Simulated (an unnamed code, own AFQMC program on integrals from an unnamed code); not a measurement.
# AlBH2 (singlet): AFQMC on the coupled-cluster ladder at distance B1–Al2 = 4.551 Å, cc-pVDZ

How near does AFQMC come to the top of the ladder for AlBH2 (singlet)?

The runs use the unnamed code, Gaussian basis, and an in-house AFQMC program on its integrals; all values are calculated; cc-pVDZ, frozen cores.

To be run: PBE (unrestricted); r2SCAN (unrestricted); PBE0 (unrestricted); B3LYP (unrestricted); wB97M-V (unrestricted); B2PLYP (unrestricted); CCSD(T) on RHF; CCSDT(Q) on RHF; Phaseless AFQMC, CISD trial on RHF; UHF; CCSD(T) on UHF; CCSDT(Q) on UHF; Phaseless AFQMC, CISD trial on UHF.

2 further runs of the same task are left out: 2 that didn't finish.

## (1) What is computed

The geometry derives from a PBE0/def2-TZVP stationary point (not a proven minimum). One bond is set to the value named and the two fragments are kept rigid.

4 atoms, charge 0, spin multiplicity 1.

Atoms are counted from 1 here; the program's logs count them from 0.

Bond lengths: B1–H3 1.197 Å, Al2–H4 1.595 Å.

## (2) PBE (unrestricted)

File in.yaml:

```yaml
crystal:
  periodic: [false, false, false]
  atoms:
    - {symbol: B, position_ang: [0.000000, -0.537986, 3.156290]}
    - {symbol: Al, position_ang: [0.000000, 0.243608, -1.327092]}
    - {symbol: H, position_ang: [0.000000, 0.065374, 4.190300]}
    - {symbol: H, position_ang: [0.000000, -0.816178, -2.519225]}
basis:
  gaussian: {orbitals: cc-pVDZ}
magnetization: {spin_polarized: true, initial_magnetization: 0}
hamiltonian: {xc: {name: PBE}}
output: {orbitals: {seedname: orbitals}}
```

Run with:

```bash
$ dft run in.yaml --threads 1 --pin off --events-out ev --progress --plain --max-ram 1382MiB
```

Output:

```text
Functional definition: PBE
  name "PBE"
  cite "Perdew, Burke & Ernzerhof, Phys. Rev. Lett. 77, 3865 (1996) doi:10.1103/PhysRevLett.77.3865"
  parent pbe
  parameter kappa = 0.804
  parameter beta = 0.06672455060314922
  exchange = pbe_x(kappa = kappa, mu = beta*pi^2/3)
  correlation = pbe_c(beta = beta)
523 factors; their error is unknown
mean field evaluation 1: about -7293.4398 eV, gradient 9.7e0 eV
mean field evaluation 2: about -7293.8509 eV, gradient 6.4e0 eV
mean field evaluation 4: about -7294.3473 eV, gradient 3.4e-1 eV
mean field evaluation 8: about -7294.3129 eV, gradient 6.1e-2 eV
mean field evaluation 16: about -7294.3130 eV, gradient 9.3e-6 eV
mean field evaluation 32: about -7294.3302 eV, gradient 1.7e-5 eV
mean field evaluation 64: about -7294.3130 eV, gradient 2.7e-6 eV
mean field evaluation 96: about -7294.3126 eV, gradient 7.3e-1 eV
mean field evaluation 128: about -7292.8767 eV, gradient 2.4e-3 eV
mean field evaluation 160: about -7292.0431 eV, gradient 5.0e0 eV
mean field -7294.33016381 eV, -268.0616892454 hartree, gradient 3.0e-6 eV, S^2 0.191073; 16 other end points of the search recorded, 0 dependent functions left out
reference -7294.33020578 eV, -268.0616907877 hartree; 10, 10 occupied and 32, 32 virtual orbitals, 523 factors
Total energy: -7294.33020578 eV, -268.0616907877 hartree
```

Run time: 6 s. Hardware: 1 thread of Intel Xeon Platinum 8488C (Sapphire Rapids), shared host.

From the report: ⟨S²⟩ of the determinant 0.191 (pure singlet: 0.00).

## (3) r2SCAN (unrestricted)

Edit in.yaml of step 2 so:

```diff
@@ -10,3 +10,2 @@
 magnetization: {spin_polarized: true, initial_magnetization: 0}
-hamiltonian: {xc: {name: PBE}}
-output: {orbitals: {seedname: orbitals}}
+hamiltonian: {xc: {name: r2SCAN}}
```

Same command.

Output (excerpt; [...] marks lines left out):

```text
Functional definition: r2SCAN
  name "r2SCAN"
  cite "Furness, Kaplan, Ning, Perdew & Sun, J. Phys. Chem. Lett. 11, 8208 (2020) doi:10.1021/acs.jpclett.0c02405"
  cite "Furness, Kaplan, Ning, Perdew & Sun, J. Phys. Chem. Lett. 11, 9248 (2020) doi:10.1021/acs.jpclett.0c03077"
  parent r2scan
[...]
523 factors; their error is unknown
[...]
mean field -7297.97807414 eV, -268.1957474774 hartree, gradient 9.3e-6 eV, S^2 0.399716; 8 other end points of the search recorded, 0 dependent functions left out
reference -7297.97808943 eV, -268.1957480393 hartree; 10, 10 occupied and 32, 32 virtual orbitals, 523 factors
Total energy: -7297.97808943 eV, -268.1957480393 hartree
```

It took 7 s on 1 thread of Intel Xeon Platinum 8488C (Sapphire Rapids), shared host.

From the report: ⟨S²⟩ of the determinant 0.400 (pure singlet: 0.00).

## (4) PBE0 (unrestricted)

Edit in.yaml of step 3 so:

```diff
@@ -10,2 +10,3 @@
 magnetization: {spin_polarized: true, initial_magnetization: 0}
-hamiltonian: {xc: {name: r2SCAN}}
+hamiltonian: {xc: {name: PBE0}}
+output: {orbitals: {seedname: orbitals}}
```

Launched as before.

Output (excerpt; [...] marks lines left out):

```text
Functional definition: PBE0
  name "PBE0"
  cite "Adamo & Barone, J. Chem. Phys. 110, 6158 (1999) doi:10.1063/1.478522"
  cite "Perdew, Burke & Ernzerhof, Phys. Rev. Lett. 77, 3865 (1996) doi:10.1103/PhysRevLett.77.3865"
  parent pbe
[...]
401 factors; integrals over basis functions are off by at most 1.2e-3 eV
[...]
mean field -7295.27661041 eV, -268.0964705164 hartree, gradient 9.4e-6 eV, S^2 0.233423; 7 other end points of the search recorded, 0 dependent functions left out
reference -7295.27664209 eV, -268.0964716806 hartree; 10, 10 occupied and 32, 32 virtual orbitals, 401 factors
Total energy: -7295.27664209 eV, -268.0964716806 hartree
```

It took 3.2 s on 1 thread of Intel Xeon Platinum 8488C (Sapphire Rapids), shared host.

From the report: ⟨S²⟩ of the determinant 0.233 (pure singlet: 0.00).

## (5) B3LYP (unrestricted)

Edit in.yaml of step 4 so:

```diff
@@ -10,3 +10,2 @@
 magnetization: {spin_polarized: true, initial_magnetization: 0}
-hamiltonian: {xc: {name: PBE0}}
-output: {orbitals: {seedname: orbitals}}
+hamiltonian: {xc: {name: B3LYP}}
```

Same command.

Output (excerpt; [...] marks lines left out):

```text
Functional definition: B3LYP
  name "B3LYP"
  cite "Stephens, Devlin, Chabalowski & Frisch, J. Phys. Chem. 98, 11623 (1994) doi:10.1021/j100096a001"
  cite "Becke, Phys. Rev. A 38, 3098 (1988) doi:10.1103/PhysRevA.38.3098"
  cite "Lee, Yang & Parr, Phys. Rev. B 37, 785 (1988) doi:10.1103/PhysRevB.37.785"
  cite "Vosko, Wilk & Nusair, Can. J. Phys. 58, 1200 (1980) doi:10.1139/p80-159"
[...]
401 factors; integrals over basis functions are off by at most 1.2e-3 eV
[...]
mean field -7300.50918241 eV, -268.2887639909 hartree, gradient 5.2e-6 eV, S^2 0.083988; 8 other end points of the search recorded, 0 dependent functions left out
reference -7300.50944593 eV, -268.2887736750 hartree; 10, 10 occupied and 32, 32 virtual orbitals, 401 factors
Total energy: -7300.50944593 eV, -268.2887736750 hartree
```

Run time: 3.3 s. Hardware: 1 thread of Intel Xeon Platinum 8488C (Sapphire Rapids), shared host.

From the report: ⟨S²⟩ of the determinant 0.084 (pure singlet: 0.00).

## (6) wB97M-V (unrestricted)

Edit in.yaml of step 5 so:

```diff
@@ -10,2 +10,3 @@
 magnetization: {spin_polarized: true, initial_magnetization: 0}
-hamiltonian: {xc: {name: B3LYP}}
+hamiltonian: {xc: {name: wB97M-V}}
+output: {orbitals: {seedname: orbitals}}
```

Launched as before.

Output (excerpt; [...] marks lines left out):

```text
Functional definition: wB97M-V
  name "wB97M-V"
  cite "Mardirossian & Head-Gordon, J. Chem. Phys. 144, 214110 (2016) doi:10.1063/1.4952647"
  cite "Becke, J. Chem. Phys. 107, 8554 (1997) doi:10.1063/1.475007"
  cite "Vydrov & Van Voorhis, J. Chem. Phys. 133, 244103 (2010) doi:10.1063/1.3521275"
  # Of w^i u^j: cxij and so on, Table III.
[...]
  gx(w, u) = 1 - cx + cx01*u + cx10*w
  gss(w, u) = css00 + css04*u^4 + css10*w + css20*w^2 + css43*w^4*u^3
  gos(w, u) = cos00 + cos10*w + (cos20 + cos21*u)*w^2 + (cos60 + cos61*u)*w^6
[...]
      + integral(e_c_pw_mod_opposite_spin*gos(b97_w_opposite, b97_u_opposite)) + vv10(b, c)
401 factors; integrals over basis functions are off by at most 1.2e-3 eV
152 factors; integrals over basis functions are off by at most 2.0e-5 eV
[...]
mean field -7298.83905021 eV, -268.2273877644 hartree, gradient 5.0e-5 eV, S^2 0.000000; 2 other end points of the search recorded, 0 dependent functions left out
reference -7298.83909737 eV, -268.2273894975 hartree; 10, 10 occupied and 32, 32 virtual orbitals, 401 factors
Total energy: -7298.83909737 eV, -268.2273894975 hartree
```

Wall time 3.3 s (1 thread of Intel Xeon Platinum 8488C (Sapphire Rapids), shared host).

From the report: ⟨S²⟩ of the determinant 0.000 (pure singlet: 0.00).

## (7) B2PLYP (unrestricted)

Edit in.yaml of step 6 so:

```diff
@@ -10,3 +10,3 @@
 magnetization: {spin_polarized: true, initial_magnetization: 0}
-hamiltonian: {xc: {name: wB97M-V}}
-output: {orbitals: {seedname: orbitals}}
+hamiltonian: {xc: {name: B2PLYP}}
+correlation: {electrons: outside_noble_gas}
```

The command is unchanged.

Output (excerpt; [...] marks lines left out):

```text
Functional definition: B2PLYP
  name "B2PLYP"
  cite "Grimme, J. Chem. Phys. 124, 034108 (2006) doi:10.1063/1.2148954"
  cite "Becke, Phys. Rev. A 38, 3098 (1988) doi:10.1103/PhysRevA.38.3098"
  cite "Lee, Yang & Parr, Phys. Rev. B 37, 785 (1988) doi:10.1103/PhysRevB.37.785"
[...]
401 factors; integrals over basis functions are off by at most 1.2e-3 eV
[...]
mean field -7294.55025996 eV, -268.0697776298 hartree, gradient 5.4e-8 eV, S^2 0.246999; 9 other end points of the search recorded, 0 dependent functions left out
6 core orbitals not correlated: weight in the atoms' cores, before any rotation towards them, 1.000 or more for the frozen orbitals, at most 0.000 for the correlated occupied ones
reference -7294.55042689 eV, -268.0697837644 hartree; 4, 4 occupied and 32, 32 virtual orbitals, 401 factors
second order -3.71225026 eV of doubles, -0.00000000 eV of singles
Total energy: -7295.55273446 eV, -268.1066178882 hartree
```

Run time: 5 s. Hardware: 1 thread of Intel Xeon Platinum 8488C (Sapphire Rapids), shared host.

From the report: ⟨S²⟩ of the determinant 0.247 (pure singlet: 0.00).

## (8) CCSD(T) on RHF

Edit in.yaml of step 7 so:

```diff
@@ -9,4 +9,3 @@
   gaussian: {orbitals: cc-pVDZ}
-magnetization: {spin_polarized: true, initial_magnetization: 0}
-hamiltonian: {xc: {name: B2PLYP}}
-correlation: {electrons: outside_noble_gas}
+magnetization: {spin_polarized: false}
+correlation: {method: ccsd_t, electrons: outside_noble_gas, hamiltonian_folder: ham}
```

The command is unchanged.

Output (excerpt; [...] marks lines left out):

```text
Functional definition: HF
  name "HF"
  cite "Fock, Z. Phys. 61, 126 (1930) doi:10.1007/BF01340294"
  parent pbe
[...]
401 factors; integrals over basis functions are off by at most 1.2e-3 eV
[...]
mean field -7281.18357254 eV, -267.5785609273 hartree, gradient 2.1e-6 eV, S^2 0.000000; 0 other end points of the search recorded, 0 dependent functions left out; unrestricted orbitals would lower it
6 core orbitals not correlated: weight in the atoms' cores, before any rotation towards them, 1.000 or more for the frozen orbitals, at most 0.000 for the correlated occupied ones
reference -7281.18357254 eV, -267.5785609273 hartree; 4, 4 occupied and 32, 32 virtual orbitals, 401 factors
second order -3.06368280 eV of doubles, -0.00000000 eV of singles
cycle   1  -3.88929997 eV  change   -8.3e-1 eV  update   9.2e-2
[...]
cycle  14  -4.38801362 eV  change   -2.6e-7 eV  update   2.2e-6
perturbative correction -0.06597908 eV, -0.0024246863 hartree
Total energy: -7285.63756524 eV, -267.7422421400 hartree
```

Run time: 0.33 s. Hardware: 1 thread of Intel Xeon Platinum 8488C (Sapphire Rapids), shared host.

From the report: correlation -4.4540 eV; T1 0.013; largest double amplitude 0.11.

This run also writes the integrals to the folder ham.

## (9) CCSDT(Q) on RHF

Edit in.yaml of step 8 so:

```diff
@@ -10,2 +10,2 @@
 magnetization: {spin_polarized: false}
-correlation: {method: ccsd_t, electrons: outside_noble_gas, hamiltonian_folder: ham}
+correlation: {method: ccsdt_q, electrons: outside_noble_gas}
```

Launched as before.

Output (excerpt; [...] marks lines left out):

```text
Functional definition: HF
  name "HF"
  cite "Fock, Z. Phys. 61, 126 (1930) doi:10.1007/BF01340294"
  parent pbe
[...]
747 factors; integrals over basis functions are off by at most 1.8e-7 eV
[...]
mean field -7281.18358883 eV, -267.5785615259 hartree, gradient 2.2e-6 eV, S^2 0.000000; 0 other end points of the search recorded, 0 dependent functions left out; unrestricted orbitals would lower it
6 core orbitals not correlated: weight in the atoms' cores, before any rotation towards them, 1.000 or more for the frozen orbitals, at most 0.000 for the correlated occupied ones
reference -7281.18358883 eV, -267.5785615259 hartree; 4, 4 occupied and 32, 32 virtual orbitals, 747 factors
second order -3.06372550 eV of doubles, -0.00000000 eV of singles
cycle   1  -3.88931642 eV  change   -8.3e-1 eV  update   9.4e-2
[...]
cycle  21  -4.47529346 eV  change   -4.9e-7 eV  update   7.4e-7
perturbative correction -0.00261772 eV, -0.0000961996 hartree
Total energy: -7285.66150001 eV, -267.7431217265 hartree
```

Run time: 2.1 s. Hardware: 1 thread of Intel Xeon Platinum 8488C (Sapphire Rapids), shared host.

From the report: correlation -4.4779 eV; T1 0.013; largest double amplitude 0.11.

(Continued in part 2 of 2.)
